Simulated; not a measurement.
# SiCF (doublet): PBE, r2SCAN, PBE0, B3LYP, wB97M-V, B2PLYP, RPA-PBE over vertical spin and charge gaps, cc-pVTZ

How well do these functionals follow the top wave-function level for SiCF (doublet) over vertical spin and charge gaps?

The runs use an electronic-structure code, Gaussian basis; cc-pVTZ, all electrons in the functionals, frozen cores in the correlation of double hybrids and RPA.

The runs, in order: PBE, r2SCAN, PBE0, B3LYP, wB97M-V, B2PLYP, RPA-PBE, at charge 0, doublet; charge 0, quartet; charge 1, singlet; charge 1, triplet.

10 further runs of the same task are left out: 4 for a known fault of the program, 1 that didn't finish, 5 set aside as unsound or not needed.

## 1. What is computed

The geometry is a PBE0/def2-TZVP stationary point (not a proven minimum).

3 atoms, charge 0, spin multiplicity 2.

Atoms are counted from 1 here; the program's logs count them from 0.

Bond lengths: C1–Si2 1.730 Å, Si2–F3 1.588 Å. Angles: C1–Si2–F3 180.0°.

No dispersion term is added; wB97M-V holds VV10 nonlocal correlation. B3LYP takes the VWN-RPA correlation.

The geometry shown and the zero of energy belong to the point charge 0, doublet. The yardstick, UCCSD(T), and other wave-function levels (R restricted, U unrestricted, valence and pair active spaces) come from earlier runs.

## 2. PBE, charge 0, doublet

The input, in.yaml:

```yaml
crystal:
  periodic: [false, false, false]
  atoms:
    - {symbol: C, position_ang: [0.000000, 0.000000, 1.682800]}
    - {symbol: Si, position_ang: [0.000000, 0.000000, -0.047400]}
    - {symbol: F, position_ang: [0.000000, 0.000000, -1.635400]}
basis:
  gaussian: {orbitals: cc-pVTZ}
magnetization: {spin_polarized: true, initial_magnetization: 1}
hamiltonian: {xc: {name: PBE}}
output: {orbitals: {seedname: orbitals}}
```

Run with:

```console
> dft run in.yaml --threads 2 --pin off --events-out ev --progress --plain --max-ram 24576MiB --backend cuda --devices 0, --max-vram 18GiB
```

What it wrote, shortened:

```text
Functional definition: PBE
  name "PBE"
  cite "Perdew, Burke & Ernzerhof, Phys. Rev. Lett. 77, 3865 (1996) doi:10.1103/PhysRevLett.77.3865"
  parent pbe
[...]
585 factors; their error is unknown
[...]
mean field -11620.08503813 eV, -427.0302487749 hartree, gradient 3.4e-5 eV, S^2 0.753927; 10 other end points of the search recorded, 0 dependent functions left out
reference -11620.08506641 eV, -427.0302498141 hartree; 15, 14 occupied and 79, 80 virtual orbitals, 585 factors
Total energy: -11620.08506641 eV, -427.0302498141 hartree
```

It took 8 s on 1 × H100 (card shared with other runs) with 2 threads of AMD EPYC 7R13, shared host; peak host memory 0.77 GiB.

From the report: ⟨S²⟩ of the determinant 0.754 (pure doublet: 0.75).

## 3. PBE, charge 0, quartet

Changes to in.yaml since step 2:

```diff
@@ -8,3 +8,3 @@
   gaussian: {orbitals: cc-pVTZ}
-magnetization: {spin_polarized: true, initial_magnetization: 1}
+magnetization: {spin_polarized: true, initial_magnetization: 3}
 hamiltonian: {xc: {name: PBE}}
```

The command is unchanged.

What it wrote, shortened:

```text
Functional definition: PBE
  name "PBE"
  cite "Perdew, Burke & Ernzerhof, Phys. Rev. Lett. 77, 3865 (1996) doi:10.1103/PhysRevLett.77.3865"
  parent pbe
[...]
585 factors; their error is unknown
[...]
mean field -11618.88552476 eV, -426.9861674715 hartree, gradient 8.3e-6 eV, S^2 3.753128; 5 other end points of the search recorded, 0 dependent functions left out
reference -11618.88555375 eV, -426.9861685367 hartree; 16, 13 occupied and 78, 81 virtual orbitals, 585 factors
Total energy: -11618.88555375 eV, -426.9861685367 hartree
```

It took 3.7 s on 1 × H100 (card shared with other runs) with 2 threads of AMD EPYC 7R13, shared host; peak host memory 0.77 GiB.

From the report: ⟨S²⟩ of the determinant 3.753 (pure quartet: 3.75).

From charge 0, doublet: +115.7 kJ/mol.

## 4. PBE, charge 1, singlet

Changes to in.yaml since step 3:

```diff
@@ -8,3 +8,4 @@
   gaussian: {orbitals: cc-pVTZ}
-magnetization: {spin_polarized: true, initial_magnetization: 3}
+total_charge: 1
+magnetization: {spin_polarized: true, initial_magnetization: 0}
 hamiltonian: {xc: {name: PBE}}
```

Run with:

```console
> dft run in.yaml --threads 1 --pin off --events-out ev --progress --plain --max-ram 4096MiB --backend cpu
```

What it wrote, shortened:

```text
Functional definition: PBE
  name "PBE"
  cite "Perdew, Burke & Ernzerhof, Phys. Rev. Lett. 77, 3865 (1996) doi:10.1103/PhysRevLett.77.3865"
  parent pbe
[...]
585 factors; their error is unknown
[...]
mean field -11610.63242448 eV, -426.6828716302 hartree, gradient 1.4e-5 eV, S^2 1.005559; 11 other end points of the search recorded, 0 dependent functions left out
reference -11610.63245486 eV, -426.6828727467 hartree; 14, 14 occupied and 80, 80 virtual orbitals, 585 factors
Total energy: -11610.63245486 eV, -426.6828727467 hartree
```

It took 9 s on 1 thread of AMD EPYC 7R13, shared host.

From the report: ⟨S²⟩ of the determinant 1.006 (pure singlet: 0.00). The determinant is far from a pure spin state, so its energy mixes those of several spin states (harmless only where they are near-degenerate, as at dissociation).

From charge 0, doublet: +912.0 kJ/mol.

## 5. PBE, charge 1, triplet

Changes to in.yaml since step 4:

```diff
@@ -9,3 +9,3 @@
 total_charge: 1
-magnetization: {spin_polarized: true, initial_magnetization: 0}
+magnetization: {spin_polarized: true, initial_magnetization: 2}
 hamiltonian: {xc: {name: PBE}}
```

Run with:

```console
> dft run in.yaml --threads 2 --pin off --events-out ev --progress --plain --max-ram 24576MiB --backend cuda --devices 0, --max-vram 18GiB
```

What it wrote, shortened:

```text
Functional definition: PBE
  name "PBE"
  cite "Perdew, Burke & Ernzerhof, Phys. Rev. Lett. 77, 3865 (1996) doi:10.1103/PhysRevLett.77.3865"
  parent pbe
[...]
585 factors; their error is unknown
[...]
mean field -11610.92323069 eV, -426.6935585614 hartree, gradient 2.7e-5 eV, S^2 2.006056; 0 other end points of the search recorded, 0 dependent functions left out
reference -11610.92326228 eV, -426.6935597223 hartree; 15, 13 occupied and 79, 81 virtual orbitals, 585 factors
Total energy: -11610.92326228 eV, -426.6935597223 hartree
```

It took 12 s on 1 × H100 (card shared with other runs) with 2 threads of AMD EPYC 7R13, shared host; peak host memory 0.76 GiB.

From the report: ⟨S²⟩ of the determinant 2.006 (pure triplet: 2.00).

From charge 0, doublet: +884.0 kJ/mol.

## 6. r2SCAN, charge 0, doublet

Changes to in.yaml since step 5:

```diff
@@ -8,5 +8,3 @@
   gaussian: {orbitals: cc-pVTZ}
-total_charge: 1
-magnetization: {spin_polarized: true, initial_magnetization: 2}
-hamiltonian: {xc: {name: PBE}}
-output: {orbitals: {seedname: orbitals}}
+magnetization: {spin_polarized: true, initial_magnetization: 1}
+hamiltonian: {xc: {name: r2SCAN}}
```

The command is unchanged.

What it wrote, shortened:

```text
Functional definition: r2SCAN
  name "r2SCAN"
  cite "Furness, Kaplan, Ning, Perdew & Sun, J. Phys. Chem. Lett. 11, 8208 (2020) doi:10.1021/acs.jpclett.0c02405"
  cite "Furness, Kaplan, Ning, Perdew & Sun, J. Phys. Chem. Lett. 11, 9248 (2020) doi:10.1021/acs.jpclett.0c03077"
  parent r2scan
[...]
585 factors; their error is unknown
[...]
mean field -11625.41334051 eV, -427.2260602757 hartree, gradient 7.4e-6 eV, S^2 0.762637; 4 other end points of the search recorded, 0 dependent functions left out
reference -11625.41334989 eV, -427.2260606201 hartree; 15, 14 occupied and 79, 80 virtual orbitals, 585 factors
Total energy: -11625.41334989 eV, -427.2260606201 hartree
```

Run time: 7 s. Hardware: 1 × H100 (card shared with other runs) with 2 threads of AMD EPYC 7R13, shared host; peak host memory 0.78 GiB.

From the report: ⟨S²⟩ of the determinant 0.763 (pure doublet: 0.75).

## 7. r2SCAN, charge 0, quartet

Changes to in.yaml since step 6:

```diff
@@ -8,3 +8,3 @@
   gaussian: {orbitals: cc-pVTZ}
-magnetization: {spin_polarized: true, initial_magnetization: 1}
+magnetization: {spin_polarized: true, initial_magnetization: 3}
 hamiltonian: {xc: {name: r2SCAN}}
```

Launched as before.

What it wrote, shortened:

```text
Functional definition: r2SCAN
  name "r2SCAN"
  cite "Furness, Kaplan, Ning, Perdew & Sun, J. Phys. Chem. Lett. 11, 8208 (2020) doi:10.1021/acs.jpclett.0c02405"
  cite "Furness, Kaplan, Ning, Perdew & Sun, J. Phys. Chem. Lett. 11, 9248 (2020) doi:10.1021/acs.jpclett.0c03077"
  parent r2scan
[...]
585 factors; their error is unknown
[...]
mean field -11624.29268016 eV, -427.1848767672 hartree, gradient 7.3e-6 eV, S^2 3.755570; 1 other end points of the search recorded, 0 dependent functions left out
reference -11624.29269006 eV, -427.1848771312 hartree; 16, 13 occupied and 78, 81 virtual orbitals, 585 factors
Total energy: -11624.29269006 eV, -427.1848771312 hartree
```

It took 4.8 s on 1 × H100 (card shared with other runs) with 2 threads of AMD EPYC 7R13, shared host; peak host memory 0.78 GiB.

From the report: ⟨S²⟩ of the determinant 3.756 (pure quartet: 3.75).

From charge 0, doublet: +108.1 kJ/mol.

## 8. r2SCAN, charge 1, singlet

Changes to in.yaml since step 7:

```diff
@@ -8,3 +8,4 @@
   gaussian: {orbitals: cc-pVTZ}
-magnetization: {spin_polarized: true, initial_magnetization: 3}
+total_charge: 1
+magnetization: {spin_polarized: true, initial_magnetization: 0}
 hamiltonian: {xc: {name: r2SCAN}}
```

Run with:

```console
> dft run in.yaml --threads 1 --pin off --events-out ev --progress --plain --max-ram 4096MiB --backend cpu
```

What it wrote, shortened:

```text
Functional definition: r2SCAN
  name "r2SCAN"
  cite "Furness, Kaplan, Ning, Perdew & Sun, J. Phys. Chem. Lett. 11, 8208 (2020) doi:10.1021/acs.jpclett.0c02405"
  cite "Furness, Kaplan, Ning, Perdew & Sun, J. Phys. Chem. Lett. 11, 9248 (2020) doi:10.1021/acs.jpclett.0c03077"
  parent r2scan
[...]
585 factors; their error is unknown
[...]
mean field -11616.05045676 eV, -426.8819806441 hartree, gradient 5.8e-5 eV, S^2 1.011679; 6 other end points of the search recorded, 0 dependent functions left out
reference -11616.05046686 eV, -426.8819810154 hartree; 14, 14 occupied and 80, 80 virtual orbitals, 585 factors
Total energy: -11616.05046686 eV, -426.8819810154 hartree
```

Wall time 12 s (1 thread of AMD EPYC 7R13, shared host).

From the report: ⟨S²⟩ of the determinant 1.012 (pure singlet: 0.00). The determinant is far from a pure spin state, so its energy mixes those of several spin states (harmless only where they are near-degenerate, as at dissociation).

From charge 0, doublet: +903.4 kJ/mol.

## 9. r2SCAN, charge 1, triplet

Changes to in.yaml since step 8:

```diff
@@ -9,3 +9,4 @@
 total_charge: 1
-magnetization: {spin_polarized: true, initial_magnetization: 0}
+magnetization: {spin_polarized: true, initial_magnetization: 2}
 hamiltonian: {xc: {name: r2SCAN}}
+output: {forces: true}
```

Run with:

```console
> dft run in.yaml --threads 2 --pin off --events-out ev --progress --plain --max-ram 24576MiB --backend cuda --devices 0, --max-vram 18GiB
```

What it wrote:

```text
Functional definition: r2SCAN
  name "r2SCAN"
  cite "Furness, Kaplan, Ning, Perdew & Sun, J. Phys. Chem. Lett. 11, 8208 (2020) doi:10.1021/acs.jpclett.0c02405"
  cite "Furness, Kaplan, Ning, Perdew & Sun, J. Phys. Chem. Lett. 11, 9248 (2020) doi:10.1021/acs.jpclett.0c03077"
  parent r2scan
  parameter k0 = 0.174
  parameter k1 = 0.065
  parameter a1 = 4.9479
  exchange = r2scan_x(k0 = k0, k1 = k1, a1 = a1)
  correlation = r2scan_c
585 factors; their error is unknown
mean field evaluation 1: about -11604.5045 eV, gradient 6.3e1 eV
mean field evaluation 2: about -11502.6437 eV, gradient 1.6e2 eV
mean field evaluation 4: about -11607.9733 eV, gradient 3.5e1 eV
mean field evaluation 8: about -11616.3002 eV, gradient 1.5e-1 eV
mean field evaluation 16: about -11616.2705 eV, gradient 2.7e-3 eV
mean field evaluation 32: about -11615.0940 eV, gradient 7.9e0 eV
mean field -11616.27053213 eV, -426.8900682647 hartree, gradient 1.1e-5 eV, S^2 2.021958; 3 other end points of the search recorded, 0 dependent functions left out
the calculation of the forces begins
reference -11616.27054249 eV, -426.8900686454 hartree; 15, 13 occupied and 79, 81 virtual orbitals, 585 factors
Total energy: -11616.27054249 eV, -426.8900686454 hartree
Atom 0 at     0.000000     0.000000     1.682800 Å, force     0.000000    -0.000000     3.163248 eV/Å
Atom 1 at     0.000000     0.000000    -0.047400 Å, force    -0.000000     0.000000    -4.581073 eV/Å
Atom 2 at     0.000000     0.000000    -1.635400 Å, force    -0.000000    -0.000000     1.417825 eV/Å
Dipole moment:     0.000000    -0.000000     0.251152 e Å
```

It took 22 s on 1 × H100 (card shared with other runs) with 2 threads of AMD EPYC 7R13, shared host; peak host memory 0.79 GiB.

From the report: ⟨S²⟩ of the determinant 2.022 (pure triplet: 2.00).

From charge 0, doublet: +882.1 kJ/mol.

## 10. PBE0, charge 0, doublet

Changes to in.yaml since step 9:

```diff
@@ -8,5 +8,4 @@
   gaussian: {orbitals: cc-pVTZ}
-total_charge: 1
-magnetization: {spin_polarized: true, initial_magnetization: 2}
-hamiltonian: {xc: {name: r2SCAN}}
-output: {forces: true}
+magnetization: {spin_polarized: true, initial_magnetization: 1}
+hamiltonian: {xc: {name: PBE0}}
+output: {orbitals: {seedname: orbitals}}
```

Same command.

What it wrote, shortened:

```text
Functional definition: PBE0
  name "PBE0"
  cite "Adamo & Barone, J. Chem. Phys. 110, 6158 (1999) doi:10.1063/1.478522"
  cite "Perdew, Burke & Ernzerhof, Phys. Rev. Lett. 77, 3865 (1996) doi:10.1103/PhysRevLett.77.3865"
  parent pbe
[...]
603 factors; their error is unknown
[...]
mean field -11620.41724057 eV, -427.0424569893 hartree, gradient 4.0e-6 eV, S^2 0.755673; 3 other end points of the search recorded, 0 dependent functions left out
reference -11620.41726182 eV, -427.0424577700 hartree; 15, 14 occupied and 79, 80 virtual orbitals, 603 factors
Total energy: -11620.41726182 eV, -427.0424577700 hartree
```

Run time: 7 s. Hardware: 1 × H100 (card shared with other runs) with 2 threads of AMD EPYC 7R13, shared host; peak host memory 0.79 GiB.

From the report: ⟨S²⟩ of the determinant 0.756 (pure doublet: 0.75).

The fields below are evaluated on a grid from the run's orbitals.

Frontier orbitals at PBE0/cc-pVTZ (alpha spin), with the share of their density that lies nearest to each atom:

| orbital | energy (eV) | lies on |
| --- | --- | --- |
| HOMO | -7.03 | C1 61 %; Si2 37 % |
| LUMO | -3.15 | Si2 43 %; C1 41 %; F3 16 % |

ELF in a plane through or near 3 of the atoms.

Ten even steps from ' ' (0.00) to '@' (0.90):
```
                                                        
                                                        
                          ......                        
                        ..--==--..    ........          
                ..      ::==++==::....::::::::..        
            ..::--::::..--++****==----==++++==--        
          ::==++****==::--==**##**++**##%%%%##++::      
        ..--**%%%%%%##--..  ..==######%%@@@@@@##--..    
        ..==%%@@%%%%%%--..**==..**##----##@@@@%%++::    
        ::++%%@@----%%::==@@%%--++++::**--@@@@@@++::    
        ::++%%@@--::%%..++%%##--++====%%--@@@@@@++::    
        ..==%%@@@@@@%%::..##++..**##::..##@@@@%%++::    
        ..--**%%%%%%##--......==######%%@@@@@@##--..    
          ::==++**++==::::==++****++**##%%%%##++::      
            ..::--::::..--++****==----==++++==--        
                ..      ::==++==::....::::::....        
                        ..--==--..............          
                          ......                        
                                                        
                                                        
```
The map spans 8.6 Å across and 5.2 Å up, centred on the molecule. Atoms in the plane (x, y in Å): C1 (1.7, 0.0), Si2 (0.0, 0.0), F3 (-1.6, 0.0).

On the surface of density 0.002 e/bohr³ the electrostatic potential runs from -1.07 V near C1 to 2.42 V near Si2.

The spin density lies nearest to C1 64 %; Si2 34 %.

## 11. PBE0, charge 0, quartet

Changes to in.yaml since step 10:

```diff
@@ -8,3 +8,3 @@
   gaussian: {orbitals: cc-pVTZ}
-magnetization: {spin_polarized: true, initial_magnetization: 1}
+magnetization: {spin_polarized: true, initial_magnetization: 3}
 hamiltonian: {xc: {name: PBE0}}
```

Launched as before.

What it wrote, shortened:

```text
Functional definition: PBE0
  name "PBE0"
  cite "Adamo & Barone, J. Chem. Phys. 110, 6158 (1999) doi:10.1063/1.478522"
  cite "Perdew, Burke & Ernzerhof, Phys. Rev. Lett. 77, 3865 (1996) doi:10.1103/PhysRevLett.77.3865"
  parent pbe
[...]
603 factors; their error is unknown
[...]
mean field -11619.43649314 eV, -427.0064151860 hartree, gradient 2.7e-5 eV, S^2 3.753264; 1 other end points of the search recorded, 0 dependent functions left out
reference -11619.43651545 eV, -427.0064160059 hartree; 16, 13 occupied and 78, 81 virtual orbitals, 603 factors
Total energy: -11619.43651545 eV, -427.0064160059 hartree
```

Wall time 4.4 s (1 × H100 (card shared with other runs) with 2 threads of AMD EPYC 7R13, shared host); peak host memory 0.78 GiB.

From the report: ⟨S²⟩ of the determinant 3.753 (pure quartet: 3.75).

From charge 0, doublet: +94.6 kJ/mol.

[end of part 1 of 3]
